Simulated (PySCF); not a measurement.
# C4H8O: NMR shifts and spin-spin couplings

Aim: predict the NMR shifts and spin-spin couplings of C4H8O (`CCCC=O`).

Programs: PySCF 2.14.0, with density-fitted response routines of our own. Each step states its level of theory. These are calculated values for one molecule in the gas phase, unless marked as measured. Atoms are numbered from 0 throughout.

### Step 1. The starting structure

13 atoms, charge 0, multiplicity 1; geometry from: GFN2-xTB.

Bonds of the start (Å): C0–C1 1.52, C1–C2 1.53, C2–C3 1.50, C3–O4 1.20, C0–H5 1.09, C0–H6 1.09, C0–H7 1.09, C1–H8 1.09, C1–H9 1.09, C2–H10 1.09, C2–H11 1.09, C3–H12 1.11.

### Step 2. NMR shieldings: PBE0/pcSseg-1

What the job is given:

```
{"job": {"kind": "nmr", "xc": "PBE0", "basis": "pcSseg-1"}, "charge": 0, "multiplicity": 1}
C     -1.701594    -0.048207     0.654750
C     -0.270348    -0.519458     0.439325
C      0.549250     0.497697    -0.348855
C      1.964629     0.056819    -0.572535
O      2.447100    -0.972947    -0.196187
H     -2.264912    -0.789297     1.215737
H     -1.718491     0.887200     1.210154
H     -2.201014     0.110708    -0.298583
H     -0.267888    -1.467968    -0.100171
H      0.213260    -0.691183     1.402240
H      0.578784     1.460090     0.170979
H      0.099709     0.683406    -1.329073
H      2.567126     0.793626    -1.144103
```

Method: GIAO PBE0/pcSseg-1 NMR shielding, non-relativistic, gas phase.

**Question.** This job is followed by: B3LYP/pcJ-1 indirect spin-spin coupling, non-relativistic, gas phase. What will the session give for the following? ¹³C shifts against TMS (PBE0/pcSseg-1); ¹H shifts against TMS (PBE0/pcSseg-1, means over atoms taken as alike); ¹⁷O shifts against H2O (PBE0/pcSseg-1); largest coupling of the table (B3LYP/pcJ-1).

As calculated:

| quantity | value |
| --- | --- |
| ¹³C shifts against TMS (PBE0/pcSseg-1) | 205.9, 52.9, 19.1, 15.6 ppm |
| ¹H shifts against TMS (PBE0/pcSseg-1, means over atoms taken as alike) | 10.21, 2.33, 1.60, 0.99 ppm |
| ¹⁷O shifts against H2O (PBE0/pcSseg-1) | 692.8 ppm |
| measured, and computed on the same scale | C2 δ 45.7, 52.9; C1 δ 15.7, 19.1; C0 δ 13.3, 15.6; H10 δ 2.37, 2.33; H8 δ 1.64, 1.60; H5 δ 0.97, 0.99 ppm |
| largest coupling of the table (B3LYP/pcJ-1) | ¹J(C,H) C3–H12, 169.3 Hz |

The most deshielded carbon is C3 (aldehyde carbonyl carbon), at 205.9 ppm: low-lying n→π* states of the double bond to the heteroatom give a large paramagnetic term (-265 ppm). The most deshielded hydrogen is H12 (hydrogen on an aldehyde carbonyl carbon), at 10.21 ppm: the formyl region, downfield of aromatic protons. At PBE0/pcSseg-1: Shielding is most anisotropic at O4 (span 1377 ppm, paramagnetic term -757 ppm). 3 measured ¹³C shifts can be compared: mean absolute error 4.3 ppm, mean signed error +4.3 ppm. Against the measured ¹H shifts the unscaled results are off by 0.03 ppm on average (signed mean -0.02, 3 signals). Vibration, temperature and solvent are missing from the calculation, and it holds one conformer, so part of the miss against the measured shifts is not the functional's. Of the pairs tabulated at B3LYP/pcJ-1, C3–H12 couples most strongly (169.3 Hz; Fermi contact 169.4 Hz). Couplings across rotatable bonds belong to this one conformer; where others are populated, the observed values are averages, and the simulated multiplets take (2 J gauche + J anti)/3 across rotating chain bonds.

**Sources of the measured values.**

Pretsch, Buehlmann, Badertscher, Structure Determination of Organic Compounds, 4th ed. (2009) reports, for a solution: ¹³C shift of C2 against TMS 45.7 ppm; ¹³C shift of C1 against TMS 15.7 ppm; ¹³C shift of C0 against TMS 13.3 ppm; ¹H shift of H10, H11 against TMS 2.37 ppm; ¹H shift of H8, H9 against TMS 1.64 ppm; ¹H shift of H5, H6, H7 against TMS 0.97 ppm.

Wall times with 13 atoms in the input: PBE0/pcSseg-1 NMR shielding, 7.6 s; B3LYP/pcJ-1 indirect spin-spin coupling, 16 s. They ran on one thread (processor not recorded). Each time covers all that its run computed.
